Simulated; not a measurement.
# In2HgTe4: computed property card

In2HgTe4:
```
In2HgTe4
1.0
   -3.11621     3.11621     6.19948
    3.11621    -3.11621     6.19948
    3.11621     3.11621    -6.19948
In Hg Te
2 1 4
Cartesian
  3.11621   0.00000   3.09974
  0.00000   0.00000   6.19948
  0.00000   0.00000   0.00000
  1.38166   4.47949   1.73314
  1.36328   1.73455   4.46635
  1.73455  -1.36328   7.93262
  1.75292   1.38166  -1.73314
```

Space group I-4 (No. 82); conventional cell a = b = 6.232 Å, c = 12.399 Å, α = β = γ = 90.00°.

Method: PBEsol (plane waves, PAW). The cell and atoms are relaxed at this level. Other levels are named where they apply.

### Cell and energy

```json
{
 "volume_per_atom": "34.40 Å³",
 "density": "6.49 g/cm³",
 "Formation energy from the elements (no fitted shifts)": "-0.26 eV/atom"
}
```

### Electronic structure

```json
{
  "band_gap": "0.50 eV (direct)",
  "valence_band_maximum": "at Γ",
  "conduction_band_minimum": "at Γ",
  "electron_effective_mass": "0.047, 0.047, 0.096 mₑ (principal values)",
  "Hole effective mass, band 1 of 2 at the edge": "0.47 along x, 0.44 along z (mₑ)",
  "Hole effective mass, band 2 of 2 at the edge": "0.047 along x, 0.44 along z (mₑ)"
}
```

### Mechanics

```json
{
 "Bulk modulus (Birch–Murnaghan fit)": "26.5 GPa",
 "Pressure derivative B′": "6.4",
 "Elastic constants (relaxed ions, GPa)": "C11 = 37.6, C12 = 19.4, C13 = 21.1, C33 = 39.2, C44 = 20.0, C66 = 19.9, C16 = -0.1",
 "mechanical_stability": "stable (all eigenvalues of C positive)",
 "hill_bulk_and_shear_moduli": "26.4 and 14.4 GPa",
 "Young's modulus": "36.4 GPa",
 "Poisson's ratio": "0.27",
 "debye_temperature_from_the_elastic_constants": "152 K",
 "Piezoelectric stress constants (proper, relaxed ions, C/m²)": "e14 = e25 = -0.15, e31 = -0.03, e32 = 0.03, e36 = -0.20"
}
```

### Dielectric response

```json
{
 "Electronic dielectric constant ε∞ (DFPT)": "12.5 (xx = yy), 11.9 (zz)",
 "Born charges (a third of the trace)": "In +2.77 to +2.79, Hg +2.67, Te -2.05 e"
}
```

### Phonons

```json
{
 "Highest zone-centre frequency (without LO–TO term)": "21.5 meV",
 "zone_centre_stability": "no imaginary mode at Γ"
}
```

Measured values beside these (the calculation is for a static lattice, so differences also hold thermal and zero-point effects unless the basis says static lattice):

```tsv
quantity	measured	PBEsol	basis and source
gap (eV)	0.86	0.50 (no spin–orbit coupling)	temperature not stated; as given in Sangtae Kim, Miso Lee, Changho Hong et al., Scientific Data (2020), doi:10.1038/s41597-020-00723-8
```

The workflow started from a Materials Project entry (that database holds measured and hypothetical structures alike); the Crystallography Open Database files this formula in space group No. 82, but the cells were not matched. Its standing as an ambient phase is unchecked. Symmetry was held in the PBEsol relaxation. Signs of piezoelectric constants follow the polarity of the cell as given. The references are the lowest solids computed at this level, not always the standard phases. Spin–orbit coupling is left out wherever it is not named.

Potentials: the later of the program's two PAW sets.
